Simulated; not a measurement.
According to DFT-PBEsol with PAW potentials, SrTe in the rock salt structure (Fm-3m) relaxes to a = 6.607 Å. Sr has 6 nearest neighbours from 3.30 Å (octahedral); Te has 6 nearest neighbours from 3.30 Å (octahedral). Its formation energy from the elements is -1.74 eV/atom, with no fitted shifts.

It is gapped at this level: 1.57 eV (indirect). The valence maximum lies at Γ and the conduction minimum at X (3 equivalent valleys). The screened hybrid HSE06 puts the gap at 2.37 eV. Gap from PBEsol with spin–orbit coupling: 1.28 eV. Electrons at the band edge weigh 0.24, 0.24, 1.3 mₑ (principal values).

An equation-of-state fit gives a bulk modulus of 35.7 GPa.

Measured, for comparison: a (Å) 6.659 [temperature not stated; as given in S. C. Rakesh Roshan, N. Yedukondalu, Rajmohan Muthaiah et al., ACS Applied Energy Materials (2021), arXiv:2110.13857] against 6.607; B₀ (GPa) 39.5 [temperature not stated; as given in S. C. Rakesh Roshan, N. Yedukondalu, Rajmohan Muthaiah et al., ACS Applied Energy Materials (2021), arXiv:2110.13857] against 35.7. The calculation is for a static lattice.

Symmetry was held in the PBEsol relaxation. The references are the lowest solids computed at this level, not always the standard phases. Spin–orbit coupling is left out wherever it is not named.

Potentials: the later of the program's two PAW sets.
